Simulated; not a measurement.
With the unnamed program at the r²SCAN level (PAW), CdIn2Te4 in the tetragonal phase (I-4; Cd on 2a, In on 2b, In on 2d, Te on 8g) relaxes to a = 6.362 Å, c = 12.582 Å. Cd has 4 nearest neighbours from 2.85 Å (tetrahedral); In on 2b has 4 nearest neighbours from 2.82 Å (tetrahedral); In on 2d has 4 nearest neighbours from 2.82 Å (tetrahedral); Te has 3 nearest neighbours from 2.82 Å (trigonal pyramidal). Against the elements it lies at -0.51 eV/atom, with no fitted shifts.

The Kohn–Sham gap is 1.35 eV (direct). The valence maximum lies at Γ and the conduction minimum at Γ.

Measured, for comparison: gap (eV) 1.26 [temperature not stated; as given in Sangtae Kim, Miso Lee, Changho Hong et al., Scientific Data (2020), doi:10.1038/s41597-020-00723-8] against 1.35 (no spin–orbit coupling). The calculation is for a static lattice.

The workflow started from a Materials Project entry (that database holds measured and hypothetical structures alike); the Crystallography Open Database files this formula in space group No. 82, but the cells were not matched. Whether it is the stable phase at ambient conditions was not checked. The r²SCAN relaxation kept the symmetry of its start; its stability against distortions is not shown here. The references are the lowest solids computed at this level, not always the standard phases. Scalar-relativistic: spin–orbit coupling is off unless named, which matters more the heavier the elements.

Potentials: the earlier of the program's two PAW sets. The files were generated under PBE; for other functionals the program regenerates the frozen cores, and for LDA and PBEsol the local potential too.
